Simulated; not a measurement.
**BNH (quartet): PBE, BLYP, r2SCAN, B97M-V, PBE0, B3LYP over vertical spin and charge gaps, def2-QZVPP**

How well do these functionals follow the top wave-function level for BNH (quartet) over vertical spin and charge gaps?

Program: an electronic-structure code, Gaussian basis. Level of theory: def2-QZVPP, all electrons in the functionals. These are calculated values, not measurements.

The runs, in order: PBE, BLYP, r2SCAN, B97M-V, PBE0, B3LYP, at charge 0, quartet; charge 0, doublet; charge 0, sextet; charge 1, triplet; charge 1, quintet.

**1. The geometry**

The geometry is a PBE0/def2-TZVP stationary point (not a proven minimum).

3 atoms, charge 0, spin multiplicity 4.

Atoms are counted from 1 here; the program's logs count them from 0.

Bond lengths: B1–N2 1.465 Å, N2–H3 1.030 Å. Angles: B1–N2–H3 111.7°.

No dispersion term is added; B97M-V holds VV10 nonlocal correlation. B3LYP takes the VWN-RPA correlation.

The geometry shown and the zero of energy belong to the point charge 0, quartet. The yardstick, UCCSD(T), and other wave-function levels (R restricted, U unrestricted, valence and pair active spaces) come from earlier runs.

**2. PBE, charge 0, quartet**

Contents of in.yaml:

```yaml
crystal:
  periodic: [false, false, false]
  atoms:
    - {symbol: B, position_ang: [0.000000, 0.079752, 0.863775]}
    - {symbol: N, position_ang: [0.000000, -0.117617, -0.587927]}
    - {symbol: H, position_ang: [0.000000, 0.779045, -1.094669]}
basis:
  gaussian: {orbitals: "def2-QZVPP.json"}
magnetization: {spin_polarized: true, initial_magnetization: 3}
hamiltonian: {xc: {name: PBE}}
output: {orbitals: {seedname: orbitals}}
```

Launch:

```console
$ dft run in.yaml --threads 1 --pin off --events-out ev --progress --plain --max-ram 2393MiB
```

What it wrote, cut to the lines that bear on the results:

```text
Functional definition: PBE
  name "PBE"
  cite "Perdew, Burke & Ernzerhof, Phys. Rev. Lett. 77, 3865 (1996) doi:10.1103/PhysRevLett.77.3865"
  parent pbe
[...]
430 factors; their error is unknown
[...]
mean field -2173.57940130 eV, -79.8775696926 hartree, gradient 2.5e-6 eV, S^2 3.752664; 8 other end points of the search recorded, 0 dependent functions left out
reference -2173.57944318 eV, -79.8775712317 hartree; 8, 5 occupied and 136, 139 virtual orbitals, 430 factors
Total energy: -2173.57944318 eV, -79.8775712317 hartree
```

Run time: 9 s. Hardware: 1 thread of Arm Neoverse V1, shared host.

From the report: ⟨S²⟩ of the determinant 3.753 (pure quartet: 3.75).

**3. PBE, charge 0, doublet**

in.yaml: that of step 2 with these lines changed.

```diff
@@ -8,3 +8,3 @@
   gaussian: {orbitals: "def2-QZVPP.json"}
-magnetization: {spin_polarized: true, initial_magnetization: 3}
+magnetization: {spin_polarized: true, initial_magnetization: 1}
 hamiltonian: {xc: {name: PBE}}
```

The command is unchanged.

What it wrote, cut to the lines that bear on the results:

```text
Functional definition: PBE
  name "PBE"
  cite "Perdew, Burke & Ernzerhof, Phys. Rev. Lett. 77, 3865 (1996) doi:10.1103/PhysRevLett.77.3865"
  parent pbe
[...]
430 factors; their error is unknown
[...]
mean field -2177.17628323 eV, -80.0097526654 hartree, gradient 3.6e-5 eV, S^2 0.759086; 3 other end points of the search recorded, 0 dependent functions left out
reference -2177.17631842 eV, -80.0097539589 hartree; 7, 6 occupied and 137, 138 virtual orbitals, 430 factors
Total energy: -2177.17631842 eV, -80.0097539589 hartree
```

Run time: 4.2 s. Hardware: 1 thread of Arm Neoverse V1, shared host.

From the report: ⟨S²⟩ of the determinant 0.759 (pure doublet: 0.75).

From charge 0, quartet: -82.9 kcal/mol.

**4. PBE, charge 0, sextet**

in.yaml: that of step 3 with these lines changed.

```diff
@@ -8,3 +8,3 @@
   gaussian: {orbitals: "def2-QZVPP.json"}
-magnetization: {spin_polarized: true, initial_magnetization: 1}
+magnetization: {spin_polarized: true, initial_magnetization: 5}
 hamiltonian: {xc: {name: PBE}}
```

The command is unchanged.

What it wrote, cut to the lines that bear on the results:

```text
Functional definition: PBE
  name "PBE"
  cite "Perdew, Burke & Ernzerhof, Phys. Rev. Lett. 77, 3865 (1996) doi:10.1103/PhysRevLett.77.3865"
  parent pbe
[...]
430 factors; their error is unknown
[...]
mean field -2167.81436287 eV, -79.6657084380 hartree, gradient 3.5e-5 eV, S^2 8.752674; 4 other end points of the search recorded, 0 dependent functions left out
reference -2167.81440336 eV, -79.6657099261 hartree; 9, 4 occupied and 135, 140 virtual orbitals, 430 factors
Total energy: -2167.81440336 eV, -79.6657099261 hartree
```

Wall time 4.7 s (1 thread of Arm Neoverse V1, shared host).

From the report: ⟨S²⟩ of the determinant 8.753 (pure sextet: 8.75).

From charge 0, quartet: +132.9 kcal/mol.

**5. PBE, charge 1, triplet**

in.yaml: that of step 4 with these lines changed.

```diff
@@ -8,3 +8,4 @@
   gaussian: {orbitals: "def2-QZVPP.json"}
-magnetization: {spin_polarized: true, initial_magnetization: 5}
+total_charge: 1
+magnetization: {spin_polarized: true, initial_magnetization: 2}
 hamiltonian: {xc: {name: PBE}}
```

Same command.

What it wrote, cut to the lines that bear on the results:

```text
Functional definition: PBE
  name "PBE"
  cite "Perdew, Burke & Ernzerhof, Phys. Rev. Lett. 77, 3865 (1996) doi:10.1103/PhysRevLett.77.3865"
  parent pbe
[...]
430 factors; their error is unknown
[...]
mean field -2166.38427525 eV, -79.6131536875 hartree, gradient 2.1e-5 eV, S^2 2.003208; 4 other end points of the search recorded, 0 dependent functions left out
reference -2166.38430806 eV, -79.6131548931 hartree; 7, 5 occupied and 137, 139 virtual orbitals, 430 factors
Total energy: -2166.38430806 eV, -79.6131548931 hartree
```

Wall time 4.8 s (1 thread of Arm Neoverse V1, shared host).

From the report: ⟨S²⟩ of the determinant 2.003 (pure triplet: 2.00).

From charge 0, quartet: +165.9 kcal/mol.

**6. PBE, charge 1, quintet**

in.yaml: that of step 5 with these lines changed.

```diff
@@ -9,3 +9,3 @@
 total_charge: 1
-magnetization: {spin_polarized: true, initial_magnetization: 2}
+magnetization: {spin_polarized: true, initial_magnetization: 4}
 hamiltonian: {xc: {name: PBE}}
```

Launched as before.

What it wrote, cut to the lines that bear on the results:

```text
Functional definition: PBE
  name "PBE"
  cite "Perdew, Burke & Ernzerhof, Phys. Rev. Lett. 77, 3865 (1996) doi:10.1103/PhysRevLett.77.3865"
  parent pbe
[...]
430 factors; their error is unknown
[...]
mean field -2161.31421701 eV, -79.4268324837 hartree, gradient 8.5e-6 eV, S^2 6.002564; 4 other end points of the search recorded, 0 dependent functions left out
reference -2161.31425957 eV, -79.4268340478 hartree; 8, 4 occupied and 136, 140 virtual orbitals, 430 factors
Total energy: -2161.31425957 eV, -79.4268340478 hartree
```

Wall time 4.5 s (1 thread of Arm Neoverse V1, shared host).

From the report: ⟨S²⟩ of the determinant 6.003 (pure quintet: 6.00).

From charge 0, quartet: +282.8 kcal/mol.

**7. BLYP, charge 0, quartet**

in.yaml: that of step 6 with these lines changed.

```diff
@@ -8,5 +8,3 @@
   gaussian: {orbitals: "def2-QZVPP.json"}
-total_charge: 1
-magnetization: {spin_polarized: true, initial_magnetization: 4}
-hamiltonian: {xc: {name: PBE}}
-output: {orbitals: {seedname: orbitals}}
+magnetization: {spin_polarized: true, initial_magnetization: 3}
+hamiltonian: {xc: {name: BLYP}}
```

The command is unchanged.

What it wrote, cut to the lines that bear on the results:

```text
Functional definition: BLYP
  name "BLYP"
  cite "Becke, Phys. Rev. A 38, 3098 (1988) doi:10.1103/PhysRevA.38.3098"
  cite "Lee, Yang & Parr, Phys. Rev. B 37, 785 (1988) doi:10.1103/PhysRevB.37.785"
[...]
430 factors; their error is unknown
[...]
mean field -2175.88029032 eV, -79.9621258046 hartree, gradient 4.3e-6 eV, S^2 3.752893; 9 other end points of the search recorded, 0 dependent functions left out
reference -2175.88055611 eV, -79.9621355724 hartree; 8, 5 occupied and 136, 139 virtual orbitals, 430 factors
Total energy: -2175.88055611 eV, -79.9621355724 hartree
```

Wall time 9 s (1 thread of Arm Neoverse V1, shared host).

From the report: ⟨S²⟩ of the determinant 3.753 (pure quartet: 3.75).

**8. BLYP, charge 0, doublet**

in.yaml: that of step 7 with these lines changed.

```diff
@@ -8,3 +8,3 @@
   gaussian: {orbitals: "def2-QZVPP.json"}
-magnetization: {spin_polarized: true, initial_magnetization: 3}
+magnetization: {spin_polarized: true, initial_magnetization: 1}
 hamiltonian: {xc: {name: BLYP}}
```

Same command.

What it wrote, cut to the lines that bear on the results:

```text
Functional definition: BLYP
  name "BLYP"
  cite "Becke, Phys. Rev. A 38, 3098 (1988) doi:10.1103/PhysRevA.38.3098"
  cite "Lee, Yang & Parr, Phys. Rev. B 37, 785 (1988) doi:10.1103/PhysRevB.37.785"
[...]
430 factors; their error is unknown
[...]
mean field -2179.58615054 eV, -80.0983136558 hartree, gradient 1.0e-5 eV, S^2 0.755972; 3 other end points of the search recorded, 0 dependent functions left out
reference -2179.58640344 eV, -80.0983229496 hartree; 7, 6 occupied and 137, 138 virtual orbitals, 430 factors
Total energy: -2179.58640344 eV, -80.0983229496 hartree
```

Run time: 4.5 s. Hardware: 1 thread of Arm Neoverse V1, shared host.

From the report: ⟨S²⟩ of the determinant 0.756 (pure doublet: 0.75).

From charge 0, quartet: -85.5 kcal/mol.

**9. BLYP, charge 0, sextet**

in.yaml: that of step 8 with these lines changed.

```diff
@@ -8,3 +8,3 @@
   gaussian: {orbitals: "def2-QZVPP.json"}
-magnetization: {spin_polarized: true, initial_magnetization: 1}
+magnetization: {spin_polarized: true, initial_magnetization: 5}
 hamiltonian: {xc: {name: BLYP}}
```

Same command.

What it wrote, cut to the lines that bear on the results:

```text
Functional definition: BLYP
  name "BLYP"
  cite "Becke, Phys. Rev. A 38, 3098 (1988) doi:10.1103/PhysRevA.38.3098"
  cite "Lee, Yang & Parr, Phys. Rev. B 37, 785 (1988) doi:10.1103/PhysRevB.37.785"
[...]
430 factors; their error is unknown
[...]
mean field -2169.80236166 eV, -79.7387660463 hartree, gradient 7.9e-5 eV, S^2 8.752440; 4 other end points of the search recorded, 0 dependent functions left out
reference -2169.80262415 eV, -79.7387756926 hartree; 9, 4 occupied and 135, 140 virtual orbitals, 430 factors
Total energy: -2169.80262415 eV, -79.7387756926 hartree
```

It took 4.8 s on 1 thread of Arm Neoverse V1, shared host.

From the report: ⟨S²⟩ of the determinant 8.752 (pure sextet: 8.75).

From charge 0, quartet: +140.2 kcal/mol.

**10. BLYP, charge 1, triplet**

in.yaml: that of step 9 with these lines changed.

```diff
@@ -8,3 +8,4 @@
   gaussian: {orbitals: "def2-QZVPP.json"}
-magnetization: {spin_polarized: true, initial_magnetization: 5}
+total_charge: 1
+magnetization: {spin_polarized: true, initial_magnetization: 2}
 hamiltonian: {xc: {name: BLYP}}
```

The command is unchanged.

What it wrote, cut to the lines that bear on the results:

```text
Functional definition: BLYP
  name "BLYP"
  cite "Becke, Phys. Rev. A 38, 3098 (1988) doi:10.1103/PhysRevA.38.3098"
  cite "Lee, Yang & Parr, Phys. Rev. B 37, 785 (1988) doi:10.1103/PhysRevB.37.785"
[...]
430 factors; their error is unknown
[...]
mean field -2168.88636703 eV, -79.7051038645 hartree, gradient 5.3e-5 eV, S^2 2.003310; 4 other end points of the search recorded, 0 dependent functions left out
reference -2168.88660111 eV, -79.7051124668 hartree; 7, 5 occupied and 137, 139 virtual orbitals, 430 factors
Total energy: -2168.88660111 eV, -79.7051124668 hartree
```

It took 5.5 s on 1 thread of Arm Neoverse V1, shared host.

From the report: ⟨S²⟩ of the determinant 2.003 (pure triplet: 2.00).

From charge 0, quartet: +161.3 kcal/mol.

**11. BLYP, charge 1, quintet**

in.yaml: that of step 10 with these lines changed.

```diff
@@ -9,3 +9,3 @@
 total_charge: 1
-magnetization: {spin_polarized: true, initial_magnetization: 2}
+magnetization: {spin_polarized: true, initial_magnetization: 4}
 hamiltonian: {xc: {name: BLYP}}
```

The command is unchanged.

What it wrote, cut to the lines that bear on the results:

```text
Functional definition: BLYP
  name "BLYP"
  cite "Becke, Phys. Rev. A 38, 3098 (1988) doi:10.1103/PhysRevA.38.3098"
  cite "Lee, Yang & Parr, Phys. Rev. B 37, 785 (1988) doi:10.1103/PhysRevB.37.785"
[...]
430 factors; their error is unknown
[...]
mean field -2163.61682108 eV, -79.5114516225 hartree, gradient 8.5e-6 eV, S^2 6.002402; 4 other end points of the search recorded, 0 dependent functions left out
reference -2163.61708035 eV, -79.5114611506 hartree; 8, 4 occupied and 136, 140 virtual orbitals, 430 factors
Total energy: -2163.61708035 eV, -79.5114611506 hartree
```

Wall time 5.5 s (1 thread of Arm Neoverse V1, shared host).

From the report: ⟨S²⟩ of the determinant 6.002 (pure quintet: 6.00).

From charge 0, quartet: +282.8 kcal/mol.

**12. r2SCAN, charge 0, quartet**

in.yaml: that of step 11 with these lines changed.

```diff
@@ -8,4 +8,3 @@
   gaussian: {orbitals: "def2-QZVPP.json"}
-total_charge: 1
-magnetization: {spin_polarized: true, initial_magnetization: 4}
-hamiltonian: {xc: {name: BLYP}}
+magnetization: {spin_polarized: true, initial_magnetization: 3}
+hamiltonian: {xc: {name: r2SCAN}}
```

Launched as before.

What it wrote, cut to the lines that bear on the results:

```text
Functional definition: r2SCAN
  name "r2SCAN"
  cite "Furness, Kaplan, Ning, Perdew & Sun, J. Phys. Chem. Lett. 11, 8208 (2020) doi:10.1021/acs.jpclett.0c02405"
  cite "Furness, Kaplan, Ning, Perdew & Sun, J. Phys. Chem. Lett. 11, 9248 (2020) doi:10.1021/acs.jpclett.0c03077"
  parent r2scan
[...]
430 factors; their error is unknown
[...]
mean field -2175.42933124 eV, -79.9455533640 hartree, gradient 7.8e-6 eV, S^2 3.755746; 9 other end points of the search recorded, 0 dependent functions left out
reference -2175.42934777 eV, -79.9455539717 hartree; 8, 5 occupied and 136, 139 virtual orbitals, 430 factors
Total energy: -2175.42934777 eV, -79.9455539717 hartree
```

Run time: 21 s. Hardware: 1 thread of Arm Neoverse V1, shared host.

From the report: ⟨S²⟩ of the determinant 3.756 (pure quartet: 3.75).

**13. r2SCAN, charge 0, doublet**

in.yaml: that of step 12 with these lines changed.

```diff
@@ -8,3 +8,3 @@
   gaussian: {orbitals: "def2-QZVPP.json"}
-magnetization: {spin_polarized: true, initial_magnetization: 3}
+magnetization: {spin_polarized: true, initial_magnetization: 1}
 hamiltonian: {xc: {name: r2SCAN}}
```

Same command.

What it wrote, cut to the lines that bear on the results:

```text
Functional definition: r2SCAN
  name "r2SCAN"
  cite "Furness, Kaplan, Ning, Perdew & Sun, J. Phys. Chem. Lett. 11, 8208 (2020) doi:10.1021/acs.jpclett.0c02405"
  cite "Furness, Kaplan, Ning, Perdew & Sun, J. Phys. Chem. Lett. 11, 9248 (2020) doi:10.1021/acs.jpclett.0c03077"
  parent r2scan
[...]
430 factors; their error is unknown
[...]
mean field -2178.67487155 eV, -80.0648247705 hartree, gradient 2.6e-5 eV, S^2 0.770727; 2 other end points of the search recorded, 0 dependent functions left out
reference -2178.67488586 eV, -80.0648252965 hartree; 7, 6 occupied and 137, 138 virtual orbitals, 430 factors
Total energy: -2178.67488586 eV, -80.0648252965 hartree
```

Run time: 6 s. Hardware: 1 thread of Arm Neoverse V1, shared host.

From the report: ⟨S²⟩ of the determinant 0.771 (pure doublet: 0.75).

From charge 0, quartet: -74.8 kcal/mol.

**14. r2SCAN, charge 0, sextet**

in.yaml: that of step 13 with these lines changed.

```diff
@@ -8,3 +8,3 @@
   gaussian: {orbitals: "def2-QZVPP.json"}
-magnetization: {spin_polarized: true, initial_magnetization: 1}
+magnetization: {spin_polarized: true, initial_magnetization: 5}
 hamiltonian: {xc: {name: r2SCAN}}
```

Same command.

What it wrote, cut to the lines that bear on the results:

```text
Functional definition: r2SCAN
  name "r2SCAN"
  cite "Furness, Kaplan, Ning, Perdew & Sun, J. Phys. Chem. Lett. 11, 8208 (2020) doi:10.1021/acs.jpclett.0c02405"
  cite "Furness, Kaplan, Ning, Perdew & Sun, J. Phys. Chem. Lett. 11, 9248 (2020) doi:10.1021/acs.jpclett.0c03077"
  parent r2scan
[...]
430 factors; their error is unknown
[...]
mean field -2169.96003544 eV, -79.7445604508 hartree, gradient 3.2e-5 eV, S^2 8.754895; 0 other end points of the search recorded, 0 dependent functions left out
reference -2169.96005250 eV, -79.7445610775 hartree; 9, 4 occupied and 135, 140 virtual orbitals, 430 factors
Total energy: -2169.96005250 eV, -79.7445610775 hartree
```

Run time: 4.1 s. Hardware: 1 thread of Arm Neoverse V1, shared host.

From the report: ⟨S²⟩ of the determinant 8.755 (pure sextet: 8.75).

From charge 0, quartet: +126.1 kcal/mol.

**15. r2SCAN, charge 1, triplet**

in.yaml: that of step 14 with these lines changed.

```diff
@@ -8,3 +8,4 @@
   gaussian: {orbitals: "def2-QZVPP.json"}
-magnetization: {spin_polarized: true, initial_magnetization: 5}
+total_charge: 1
+magnetization: {spin_polarized: true, initial_magnetization: 2}
 hamiltonian: {xc: {name: r2SCAN}}
```

Same command.

What it wrote, cut to the lines that bear on the results:

```text
Functional definition: r2SCAN
  name "r2SCAN"
  cite "Furness, Kaplan, Ning, Perdew & Sun, J. Phys. Chem. Lett. 11, 8208 (2020) doi:10.1021/acs.jpclett.0c02405"
  cite "Furness, Kaplan, Ning, Perdew & Sun, J. Phys. Chem. Lett. 11, 9248 (2020) doi:10.1021/acs.jpclett.0c03077"
  parent r2scan
[...]
430 factors; their error is unknown
[...]
mean field -2168.13845190 eV, -79.6776184904 hartree, gradient 1.0e-5 eV, S^2 2.006118; 1 other end points of the search recorded, 0 dependent functions left out
reference -2168.13846252 eV, -79.6776188805 hartree; 7, 5 occupied and 137, 139 virtual orbitals, 430 factors
Total energy: -2168.13846252 eV, -79.6776188805 hartree
```

Wall time 5.5 s (1 thread of Arm Neoverse V1, shared host).

From the report: ⟨S²⟩ of the determinant 2.006 (pure triplet: 2.00).

From charge 0, quartet: +168.1 kcal/mol.

**16. r2SCAN, charge 1, quintet**

in.yaml: that of step 15 with these lines changed.

```diff
@@ -9,3 +9,3 @@
 total_charge: 1
-magnetization: {spin_polarized: true, initial_magnetization: 2}
+magnetization: {spin_polarized: true, initial_magnetization: 4}
 hamiltonian: {xc: {name: r2SCAN}}
```

The command is unchanged.

What it wrote, cut to the lines that bear on the results:

```text
Functional definition: r2SCAN
  name "r2SCAN"
  cite "Furness, Kaplan, Ning, Perdew & Sun, J. Phys. Chem. Lett. 11, 8208 (2020) doi:10.1021/acs.jpclett.0c02405"
  cite "Furness, Kaplan, Ning, Perdew & Sun, J. Phys. Chem. Lett. 11, 9248 (2020) doi:10.1021/acs.jpclett.0c03077"
  parent r2scan
[...]
430 factors; their error is unknown
[...]
mean field -2163.43226774 eV, -79.5046694123 hartree, gradient 1.8e-5 eV, S^2 6.004575; 4 other end points of the search recorded, 0 dependent functions left out
reference -2163.43228145 eV, -79.5046699163 hartree; 8, 4 occupied and 136, 140 virtual orbitals, 430 factors
Total energy: -2163.43228145 eV, -79.5046699163 hartree
```

Wall time 11 s (1 thread of Arm Neoverse V1, shared host).

From the report: ⟨S²⟩ of the determinant 6.005 (pure quintet: 6.00).

From charge 0, quartet: +276.7 kcal/mol.

**17. B97M-V, charge 0, quartet**

in.yaml: that of step 16 with these lines changed.

```diff
@@ -8,4 +8,3 @@
   gaussian: {orbitals: "def2-QZVPP.json"}
-total_charge: 1
-magnetization: {spin_polarized: true, initial_magnetization: 4}
-hamiltonian: {xc: {name: r2SCAN}}
+magnetization: {spin_polarized: true, initial_magnetization: 3}
+hamiltonian: {xc: {name: B97M-V}}
```

Launched as before.

What it wrote, cut to the lines that bear on the results:

```text
Functional definition: B97M-V
  name "B97M-V"
  cite "Mardirossian & Head-Gordon, J. Chem. Phys. 142, 074111 (2015) doi:10.1063/1.4907719"
  cite "Becke, J. Chem. Phys. 107, 8554 (1997) doi:10.1063/1.475007"
  cite "Vydrov & Van Voorhis, J. Chem. Phys. 133, 244103 (2010) doi:10.1063/1.3521275"
  # Of w^i u^j: cxij and so on, Table III.
[...]
  gx(w, u) = cx00 + cx01*u + cx02*u^2 + (cx10 + cx11*u)*w
[...]
  gos(w, u) = cos00 + cos01*u + cos03*u^3 + cos10*w + cos32*w^3*u^2
[...]
      + integral(e_c_pw_mod_opposite_spin*gos(b97_w_opposite, b97_u_opposite)) + vv10(b, c)
430 factors; their error is unknown
[...]
mean field -2176.46231596 eV, -79.9835148523 hartree, gradient 6.7e-6 eV, S^2 3.755271; 5 other end points of the search recorded, 0 dependent functions left out
reference -2176.46237396 eV, -79.9835169839 hartree; 8, 5 occupied and 136, 139 virtual orbitals, 430 factors
Total energy: -2176.46237396 eV, -79.9835169839 hartree
```

Wall time 22 s (1 thread of Arm Neoverse V1, shared host); peak memory 0.26 GiB.

From the report: ⟨S²⟩ of the determinant 3.755 (pure quartet: 3.75).

**18. B97M-V, charge 0, doublet**

in.yaml: that of step 17 with these lines changed.

```diff
@@ -8,3 +8,3 @@
   gaussian: {orbitals: "def2-QZVPP.json"}
-magnetization: {spin_polarized: true, initial_magnetization: 3}
+magnetization: {spin_polarized: true, initial_magnetization: 1}
 hamiltonian: {xc: {name: B97M-V}}
```

Same command.

What it wrote, cut to the lines that bear on the results:

```text
Functional definition: B97M-V
  name "B97M-V"
  cite "Mardirossian & Head-Gordon, J. Chem. Phys. 142, 074111 (2015) doi:10.1063/1.4907719"
  cite "Becke, J. Chem. Phys. 107, 8554 (1997) doi:10.1063/1.475007"
  cite "Vydrov & Van Voorhis, J. Chem. Phys. 133, 244103 (2010) doi:10.1063/1.3521275"
  # Of w^i u^j: cxij and so on, Table III.
[...]
  gx(w, u) = cx00 + cx01*u + cx02*u^2 + (cx10 + cx11*u)*w
[...]
  gos(w, u) = cos00 + cos01*u + cos03*u^3 + cos10*w + cos32*w^3*u^2
[...]
      + integral(e_c_pw_mod_opposite_spin*gos(b97_w_opposite, b97_u_opposite)) + vv10(b, c)
430 factors; their error is unknown
[...]
mean field -2179.84781546 eV, -80.1079296642 hartree, gradient 2.1e-5 eV, S^2 0.763021; 4 other end points of the search recorded, 0 dependent functions left out
reference -2179.84786755 eV, -80.1079315786 hartree; 7, 6 occupied and 137, 138 virtual orbitals, 430 factors
Total energy: -2179.84786755 eV, -80.1079315786 hartree
```

It took 17 s on 1 thread of Arm Neoverse V1, shared host.

From the report: ⟨S²⟩ of the determinant 0.763 (pure doublet: 0.75).

From charge 0, quartet: -78.1 kcal/mol.

(Continued in part 2 of 2.)
